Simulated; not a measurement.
**CHAlB+ (quintet): one geometry, many settings**

What do other methods and options give for CHAlB+ (quintet) at this geometry, and how long do they take?

Method: the settings change from run to run; program: unnamed code, Gaussian basis.

21 further runs of the same task are left out: 11 that didn't finish, 10 set aside as unsound or not needed. Runs told in other sessions of the task aren't counted.

## Step 1: What is computed

The geometry is a PBE0/def2-TZVP stationary point (not a proven minimum) of the parent state, kept for this charge and spin.

4 atoms, charge 1, spin multiplicity 5.

Atoms are counted from 1 here; the program's logs count them from 0.

Bond lengths: Al1–C2 1.877 Å, Al1–B3 2.270 Å, C2–B3 1.412 Å, C2–H4 1.082 Å. Angles: C2–Al1–B3 38.4°, Al1–C2–B3 86.1°, Al1–C2–H4 134.4°, B3–C2–H4 139.6°, Al1–B3–C2 55.6°.

## Step 2: HF (UHF)/cc-pVDZ

The input, in.yaml:

```yaml
crystal:
  periodic: [false, false, false]
  atoms:
    - {symbol: Al, position_ang: [0.000000, 0.016173, 0.919434]}
    - {symbol: C, position_ang: [0.000000, 0.565027, -0.875065]}
    - {symbol: B, position_ang: [0.000000, -0.810360, -1.194541]}
    - {symbol: H, position_ang: [0.000000, 1.525932, -1.372524]}
basis:
  gaussian: {orbitals: cc-pVDZ}
total_charge: 1
magnetization: {spin_polarized: true, initial_magnetization: 4}
hamiltonian: {xc: hf, pseudopotentials: {relativity: none}}
output: {orbitals: {seedname: orbitals}}
```

On the command line:

```bash
dft run in.yaml --threads 1 --pin off --events-out ev --progress --plain --max-ram 2393MiB
```

What it wrote:

```text
Functional definition: HF
  name "HF"
  cite "Fock, Z. Phys. 61, 126 (1930) doi:10.1007/BF01340294"
  parent pbe
  exchange = exact_x
  correlation = 0
491 factors; integrals over basis functions are off by at most 1.3e-3 eV
mean field evaluation 1: about -8284.3155 eV, gradient 2.4e1 eV
mean field evaluation 2: about -8284.4993 eV, gradient 2.4e1 eV
mean field evaluation 4: about -8288.5022 eV, gradient 2.8e0 eV
mean field evaluation 8: about -8288.6943 eV, gradient 2.3e-1 eV
mean field evaluation 16: about -8279.9799 eV, gradient 9.1e0 eV
mean field -8288.69711923 eV, -304.6040008509 hartree, gradient 5.7e-5 eV, S^2 6.010027; 2 other end points of the search recorded, 0 dependent functions left out
reference -8288.69711923 eV, -304.6040008509 hartree; 14, 10 occupied and 37, 41 virtual orbitals, 491 factors
Total energy: -8288.69711923 eV, -304.6040008509 hartree
```

It took 0.69 s on 1 thread of Intel Xeon at 2.60GHz, shared host.

From the report: ⟨S²⟩ of the determinant 6.010 (pure quintet: 6.00).

## Step 3: BCCD/6-31G*

The input, in.yaml:

```yaml
crystal:
  periodic: [false, false, false]
  atoms:
    - {symbol: Al, position_ang: [0.000000, 0.016173, 0.919434]}
    - {symbol: C, position_ang: [0.000000, 0.565027, -0.875065]}
    - {symbol: B, position_ang: [0.000000, -0.810360, -1.194541]}
    - {symbol: H, position_ang: [0.000000, 1.525932, -1.372524]}
basis:
  gaussian: {orbitals: "6-31G*"}
total_charge: 1
magnetization: {spin_polarized: false, initial_magnetization: 4}
hamiltonian: {xc: {name: PBE0}}
correlation: {method: bccd, electrons: outside_noble_gas}
```

The command is unchanged.

What it wrote, shortened:

```text
Functional definition: PBE0
  name "PBE0"
  cite "Adamo & Barone, J. Chem. Phys. 110, 6158 (1999) doi:10.1063/1.478522"
  cite "Perdew, Burke & Ernzerhof, Phys. Rev. Lett. 77, 3865 (1996) doi:10.1103/PhysRevLett.77.3865"
  parent pbe
[...]
480 factors; integrals over basis functions are off by at most 9.6e-4 eV
[...]
mean field -8305.83074226 eV, -305.2336498839 hartree, gradient 3.9e-6 eV, S^2 6.000000; 1 other end points of the search recorded, 0 dependent functions left out
7 core orbitals not correlated: weight in the atoms' cores, before any rotation towards them, 1.000 or more for the frozen orbitals, at most 0.000 for the correlated occupied ones
reference -8287.83780779 eV, -304.5724217382 hartree; 7, 3 occupied and 37, 41 virtual orbitals, 480 factors
second order -4.82767128 eV of doubles, -0.21108617 eV of singles
cycle   1  -5.33957733 eV  change   -3.0e-1 eV  update   5.7e-2
[...]
cycle  11  -5.52363497 eV  change   -2.7e-6 eV  update   7.5e-6
Total energy: -8293.36144276 eV, -304.7754115793 hartree
```

It took 3.1 s on 1 thread of Intel Xeon at 2.60GHz, shared host.

From the report: correlation -5.5236 eV; largest double amplitude 0.05.

## Step 4: MP2 on ROHF/cc-pVDZ

Changes to in.yaml since step 3:

```diff
@@ -8,6 +8,7 @@
 basis:
-  gaussian: {orbitals: "6-31G*"}
+  gaussian: {orbitals: cc-pVDZ}
 total_charge: 1
 magnetization: {spin_polarized: false, initial_magnetization: 4}
-hamiltonian: {xc: {name: PBE0}}
-correlation: {method: bccd, electrons: outside_noble_gas}
+correlation: {method: mp2, electrons: all}
+accuracy: high
+scf: {lower_state_search: off}
```

Launched as before.

What it wrote, shortened:

```text
Functional definition: HF
  name "HF"
  cite "Fock, Z. Phys. 61, 126 (1930) doi:10.1007/BF01340294"
  parent pbe
[...]
1125 factors; integrals over basis functions are off by at most 2.8e-9 eV
[...]
mean field -8288.59806478 eV, -304.6003606672 hartree, gradient 1.3e-8 eV, S^2 6.000000; 0 other end points of the search recorded, 0 dependent functions left out
reference -8288.59806478 eV, -304.6003606672 hartree; 14, 10 occupied and 37, 41 virtual orbitals, 1125 factors
second order -4.83219541 eV of doubles, -0.06349298 eV of singles
Total energy: -8293.49375318 eV, -304.7802738973 hartree
Checks for a lower state left out: stability, starts, cluster_reference, orbital_swaps, neighbouring_geometries, increment
```

Run time: 0.84 s. Hardware: 1 thread of Intel Xeon at 2.60GHz, shared host.

## Step 5: BCCD(T) on ROHF/cc-pVDZ

Changes to in.yaml since step 4:

```diff
@@ -11,4 +11,3 @@
 magnetization: {spin_polarized: false, initial_magnetization: 4}
-correlation: {method: mp2, electrons: all}
-accuracy: high
-scf: {lower_state_search: off}
+correlation: {method: bccd_t, electrons: outside_noble_gas}
+scf: {omitted_lower_state_checks: [cluster_reference]}
```

The command is unchanged.

What it wrote, shortened:

```text
Functional definition: HF
  name "HF"
  cite "Fock, Z. Phys. 61, 126 (1930) doi:10.1007/BF01340294"
  parent pbe
[...]
491 factors; integrals over basis functions are off by at most 1.3e-3 eV
[...]
mean field -8288.59799686 eV, -304.6003581710 hartree, gradient 2.4e-6 eV, S^2 6.000000; 2 other end points of the search recorded, 0 dependent functions left out
7 core orbitals not correlated: weight in the atoms' cores, before any rotation towards them, 1.000 or more for the frozen orbitals, at most 0.000 for the correlated occupied ones
reference -8288.59799686 eV, -304.6003581710 hartree; 7, 3 occupied and 37, 41 virtual orbitals, 491 factors
second order -4.58201501 eV of doubles, -0.06257494 eV of singles
cycle   1  -5.14391018 eV  change   -5.0e-1 eV  update   6.6e-2
[...]
cycle  13  -5.36476756 eV  change    4.7e-6 eV  update   2.9e-6
perturbative correction -0.21123606 eV, -0.0077627822 hartree
Total energy: -8294.17400048 eV, -304.8052725245 hartree
Checks for a lower state left out: cluster_reference
```

Wall time 1.8 s (1 thread of Intel Xeon at 2.60GHz, shared host).

From the report: correlation -5.5760 eV; largest double amplitude 0.05.

## Step 6: CCSDT(Q)/B/STO-3G

The input, in.yaml:

```yaml
crystal:
  periodic: [false, false, false]
  atoms:
    - {symbol: Al, position_ang: [0.000000, 0.016173, 0.919434]}
    - {symbol: C, position_ang: [0.000000, 0.565027, -0.875065]}
    - {symbol: B, position_ang: [0.000000, -0.810360, -1.194541]}
    - {symbol: H, position_ang: [0.000000, 1.525932, -1.372524]}
basis:
  gaussian: {orbitals: STO-3G}
total_charge: 1
magnetization: {spin_polarized: true, initial_magnetization: 4}
hamiltonian: {xc: {name: B3LYP}, pseudopotentials: {relativity: none}}
correlation: {method: ccsdt_q_b, electrons: outside_noble_gas, diis_vectors: 4}
```

The command is unchanged.

What it wrote, shortened:

```text
Functional definition: B3LYP
  name "B3LYP"
  cite "Stephens, Devlin, Chabalowski & Frisch, J. Phys. Chem. 98, 11623 (1994) doi:10.1021/j100096a001"
  cite "Becke, Phys. Rev. A 38, 3098 (1988) doi:10.1103/PhysRevA.38.3098"
  cite "Lee, Yang & Parr, Phys. Rev. B 37, 785 (1988) doi:10.1103/PhysRevB.37.785"
  cite "Vosko, Wilk & Nusair, Can. J. Phys. 58, 1200 (1980) doi:10.1139/p80-159"
[...]
354 factors; integrals over basis functions are off by at most 4.0e-8 eV
[...]
mean field -8211.96810957 eV, -301.7842617547 hartree, gradient 1.8e-6 eV, S^2 6.003971; 0 other end points of the search recorded, 0 dependent functions left out
7 core orbitals not correlated: weight in the atoms' cores, before any rotation towards them, 0.999 or more for the frozen orbitals, at most 0.000 for the correlated occupied ones
reference -8189.73246304 eV, -300.9671168166 hartree; 7, 3 occupied and 6, 10 virtual orbitals, 354 factors
second order -2.12585780 eV of doubles, -0.11125739 eV of singles
cycle   1  -2.61230756 eV  change   -3.8e-1 eV  update   6.9e-2
[...]
cycle  17  -2.96510761 eV  change    8.6e-7 eV  update   8.1e-7
perturbative correction -0.00305450 eV, -0.0001122509 hartree
Total energy: -8192.70062515 eV, -301.0761947625 hartree
```

Wall time 2.4 s (1 thread of Intel Xeon at 2.60GHz, shared host).

From the report: ⟨S²⟩ of the determinant 6.004 (pure quintet: 6.00); correlation -2.9682 eV; T1 0.012; largest double amplitude 0.09. The orbitals are Kohn-Sham ones, so correlation energy and T1 don't compare with those on Hartree-Fock orbitals.

## Step 7: MP2 on ROHF/cc-pVDZ

The input, in.yaml:

```yaml
crystal:
  periodic: [false, false, false]
  atoms:
    - {symbol: Al, position_ang: [0.000000, 0.016173, 0.919434]}
    - {symbol: C, position_ang: [0.000000, 0.565027, -0.875065]}
    - {symbol: B, position_ang: [0.000000, -0.810360, -1.194541]}
    - {symbol: H, position_ang: [0.000000, 1.525932, -1.372524]}
basis:
  gaussian: {orbitals: cc-pVDZ}
total_charge: 1
magnetization: {spin_polarized: false, initial_magnetization: 4}
correlation: {method: mp2, electrons: outside_noble_gas}
```

The command is unchanged.

What it wrote:

```text
Functional definition: HF
  name "HF"
  cite "Fock, Z. Phys. 61, 126 (1930) doi:10.1007/BF01340294"
  parent pbe
  exchange = exact_x
  correlation = 0
491 factors; integrals over basis functions are off by at most 1.3e-3 eV
mean field evaluation 1: about -8284.9977 eV, gradient 2.5e1 eV
mean field evaluation 2: about -8285.1707 eV, gradient 2.5e1 eV
mean field evaluation 4: about -8288.4245 eV, gradient 3.7e0 eV
mean field evaluation 8: about -8288.5949 eV, gradient 2.9e-1 eV
mean field evaluation 16: about -8282.0801 eV, gradient 3.0e1 eV
mean field evaluation 32: about -8288.5980 eV, gradient 2.4e-6 eV
mean field -8288.59799686 eV, -304.6003581710 hartree, gradient 2.4e-6 eV, S^2 6.000000; 2 other end points of the search recorded, 0 dependent functions left out
7 core orbitals not correlated: weight in the atoms' cores, before any rotation towards them, 1.000 or more for the frozen orbitals, at most 0.000 for the correlated occupied ones
reference -8288.59799686 eV, -304.6003581710 hartree; 7, 3 occupied and 37, 41 virtual orbitals, 491 factors
second order -4.58201501 eV of doubles, -0.06257494 eV of singles
Total energy: -8293.24258681 eV, -304.7710437034 hartree
```

It took 0.75 s on 1 thread of Intel Xeon at 2.60GHz, shared host.

## Step 8: BCCD on UHF/6-31G

Changes to in.yaml since step 7:

```diff
@@ -8,5 +8,8 @@
 basis:
-  gaussian: {orbitals: cc-pVDZ}
+  gaussian: {orbitals: 6-31G}
 total_charge: 1
-magnetization: {spin_polarized: false, initial_magnetization: 4}
-correlation: {method: mp2, electrons: outside_noble_gas}
+magnetization: {spin_polarized: true, initial_magnetization: 4}
+correlation: {method: bccd, electrons: valence}
+accuracy: high
+scf: {lower_state_search: off}
+output: {forces: true}
```

Launched as before.

What it wrote, shortened:

```text
Functional definition: HF
  name "HF"
  cite "Fock, Z. Phys. 61, 126 (1930) doi:10.1007/BF01340294"
  parent pbe
[...]
802 factors; integrals over basis functions are off by at most 3.3e-9 eV
[...]
mean field -8287.20711642 eV, -304.5492442578 hartree, gradient 2.2e-8 eV, S^2 6.011018; 0 other end points of the search recorded, 0 dependent functions left out
7 core orbitals not correlated: weight in the atoms' cores, before any rotation towards them, 1.000 or more for the frozen orbitals, at most 0.000 for the correlated occupied ones
reference -8287.20711642 eV, -304.5492442578 hartree; 7, 3 occupied and 19, 23 virtual orbitals, 802 factors
second order -2.86491980 eV of doubles, -0.00000000 eV of singles
cycle   1  -3.26351977 eV  change   -4.0e-1 eV  update   6.7e-2
[...]
cycle  25  -3.49305510 eV  change   4.3e-10 eV  update  7.4e-10
[...]
Total energy: -8290.70017152 eV, -304.6776116651 hartree
Atom 0 at     0.000000     0.016173     0.919434 Å, force     0.000000    -0.117042     3.795916 eV/Å
Atom 1 at     0.000000     0.565027    -0.875065 Å, force    -0.000000     4.222582    -0.843735 eV/Å
Atom 2 at     0.000000    -0.810360    -1.194541 Å, force     0.000000    -4.306155    -2.562203 eV/Å
Atom 3 at     0.000000     1.525932    -1.372524 Å, force     0.000000     0.200615    -0.389979 eV/Å
Dipole moment:    -0.000000     0.001949     0.265795 e Å
Checks for a lower state left out: starts, cluster_reference, orbital_swaps, neighbouring_geometries, increment
```

Run time: 3.4 s. Hardware: 1 thread of Intel Xeon at 2.60GHz, shared host.

From the report: ⟨S²⟩ of the determinant 6.011 (pure quintet: 6.00); correlation -3.4931 eV; largest double amplitude 0.05.

## Step 9: CCSD(T) on ROHF/cc-pVDZ

Changes to in.yaml since step 8:

```diff
@@ -8,8 +8,7 @@
 basis:
-  gaussian: {orbitals: 6-31G}
+  gaussian: {orbitals: cc-pVDZ}
 total_charge: 1
-magnetization: {spin_polarized: true, initial_magnetization: 4}
-correlation: {method: bccd, electrons: valence}
+magnetization: {spin_polarized: false, initial_magnetization: 4}
+correlation: {method: ccsd_t, electrons: outside_noble_gas, diis_vectors: 4}
 accuracy: high
-scf: {lower_state_search: off}
 output: {forces: true}
```

Same command.

What it wrote, shortened:

```text
Functional definition: HF
  name "HF"
  cite "Fock, Z. Phys. 61, 126 (1930) doi:10.1007/BF01340294"
  parent pbe
[...]
1125 factors; integrals over basis functions are off by at most 2.8e-9 eV
[...]
mean field -8288.59806478 eV, -304.6003606672 hartree, gradient 1.3e-8 eV, S^2 6.000000; 4 other end points of the search recorded, 0 dependent functions left out
determinant -8288.59806478 eV, -304.6003606672 hartree, with singles and doubles -8293.96933531 eV, -304.7977512184 hartree
determinant -8286.47636810 eV, -304.5223897522 hartree, with singles and doubles -8291.97138330 eV, -304.7243278362 hartree
determinant -8286.41702934 eV, -304.5202090930 hartree, with singles and doubles -8291.66338677 eV, -304.7130091724 hartree
determinant -8286.18574471 eV, -304.5117095398 hartree, with singles and doubles -8291.52848904 eV, -304.7080517724 hartree
7 core orbitals not correlated: weight in the atoms' cores, before any rotation towards them, 1.000 or more for the frozen orbitals, at most 0.000 for the correlated occupied ones
reference -8288.59806478 eV, -304.6003606672 hartree; 7, 3 occupied and 37, 41 virtual orbitals, 1125 factors
second order -4.58202013 eV of doubles, -0.06257453 eV of singles
cycle   1  -5.37153960 eV  change   -2.7e-4 eV  update   7.9e-4
[...]
cycle  21  -5.37185077 eV  change   2.9e-10 eV  update   1.0e-9
perturbative correction -0.20467586 eV, -0.0075216992 hartree
[...]
Total energy: -8294.17459142 eV, -304.8052942411 hartree
Atom 0 at     0.000000     0.016173     0.919434 Å, force     0.000000    -0.239716     2.746620 eV/Å
Atom 1 at     0.000000     0.565027    -0.875065 Å, force    -0.000000     3.735442    -0.257623 eV/Å
Atom 2 at     0.000000    -0.810360    -1.194541 Å, force     0.000000    -4.052123    -1.920472 eV/Å
Atom 3 at     0.000000     1.525932    -1.372524 Å, force     0.000000     0.556397    -0.568525 eV/Å
Dipole moment:    -0.000000     0.034346     0.264302 e Å
```

It took 12 s on 1 thread of Intel Xeon at 2.60GHz, shared host; peak memory 0.32 GiB.

From the report: correlation -5.5765 eV; T1 0.027; largest double amplitude 0.05.

## Step 10: BCCD on UHF/cc-pVDZ

Changes to in.yaml since step 9:

```diff
@@ -10,4 +10,4 @@
 total_charge: 1
-magnetization: {spin_polarized: false, initial_magnetization: 4}
-correlation: {method: ccsd_t, electrons: outside_noble_gas, diis_vectors: 4}
+magnetization: {spin_polarized: true, initial_magnetization: 4}
+correlation: {method: bccd, electrons: valence}
 accuracy: high
```

Same command.

What it wrote, shortened:

```text
Functional definition: HF
  name "HF"
  cite "Fock, Z. Phys. 61, 126 (1930) doi:10.1007/BF01340294"
  parent pbe
[...]
1125 factors; integrals over basis functions are off by at most 2.8e-9 eV
[...]
mean field -8288.69718652 eV, -304.6040033240 hartree, gradient 1.7e-8 eV, S^2 6.010027; 3 other end points of the search recorded, 0 dependent functions left out
determinant -8288.69718652 eV, -304.6040033240 hartree, with singles and doubles -8293.97379207 eV, -304.7979150013 hartree
determinant -8286.61578354 eV, -304.5275131752 hartree, with singles and doubles -8291.97332238 eV, -304.7243990962 hartree
determinant -8286.49553860 eV, -304.5230942550 hartree, with singles and doubles -8291.66398035 eV, -304.7130309862 hartree
determinant -8286.36956749 eV, -304.5184649023 hartree, with singles and doubles -8291.49905264 eV, -304.7069700045 hartree
7 core orbitals not correlated: weight in the atoms' cores, before any rotation towards them, 1.000 or more for the frozen orbitals, at most 0.000 for the correlated occupied ones
reference -8288.69718652 eV, -304.6040033240 hartree; 7, 3 occupied and 37, 41 virtual orbitals, 1125 factors
second order -4.53435422 eV of doubles, -0.00000000 eV of singles
cycle   1  -5.26641741 eV  change    1.0e-2 eV  update   8.2e-3
[...]
cycle  22  -5.26661070 eV  change  -3.6e-10 eV  update  7.6e-10
[...]
Total energy: -8293.96379722 eV, -304.7975476972 hartree
Atom 0 at     0.000000     0.016173     0.919434 Å, force    -0.000000    -0.216688     2.645250 eV/Å
Atom 1 at     0.000000     0.565027    -0.875065 Å, force     0.000000     3.648182    -0.208635 eV/Å
Atom 2 at     0.000000    -0.810360    -1.194541 Å, force     0.000000    -3.921885    -1.889047 eV/Å
Atom 3 at     0.000000     1.525932    -1.372524 Å, force    -0.000000     0.490391    -0.547568 eV/Å
Dipole moment:     0.000000     0.027621     0.283375 e Å
```

It took 14 s on 1 thread of Intel Xeon at 2.60GHz, shared host; peak memory 0.39 GiB.

From the report: ⟨S²⟩ of the determinant 6.010 (pure quintet: 6.00); correlation -5.2666 eV; largest double amplitude 0.05.

## Step 11: The runs in one table

Where basis and cores are those of an earlier UCCSDT(Q)/cc-pVDZ run (-8294.2248 eV), and the records show the same count of frozen orbitals and kind of state, the miss against it is given; a blank cell means that this couldn't be shown.

```tsv
level	correlated	functions	energy (eV)	from UCCSDT(Q) (meV)	time
HF (UHF)/cc-pVDZ		51	-8288.6971		0.69 s
BCCD/6-31G* (on PBE0 orbitals)	outside noble gas	51	-8293.3614		3.1 s
MP2 on ROHF/cc-pVDZ	all	51	-8293.4938		0.84 s
BCCD(T) on ROHF/cc-pVDZ	outside noble gas	51	-8294.1740	50.8	1.8 s
CCSDT(Q)/B/STO-3G (on B3LYP orbitals)	outside noble gas	20	-8192.7006		2.4 s
MP2 on ROHF/cc-pVDZ	outside noble gas	51	-8293.2426	982.2	0.75 s
BCCD on UHF/6-31G	valence	33	-8290.7002		3.4 s
CCSD(T) on ROHF/cc-pVDZ	outside noble gas	51	-8294.1746	50.2	12 s
BCCD on UHF/cc-pVDZ	valence	51	-8293.9638	261.0	14 s
```

## Step 12: Outcome

| quantity | value |
| --- | --- |
| runs | 9 |
| quickest | HF (UHF)/cc-pVDZ, 0.69 s |
| slowest | BCCD on UHF/cc-pVDZ, 14 s |

Total energies in different bases, with other cores or another treatment of relativity can't be set against each other. BCCD on UHF/cc-pVDZ took 20 times as long as HF (UHF)/cc-pVDZ; the jobs differ in more than the method. Among the correlated runs with a miss given, it spans +50 to +982 meV.
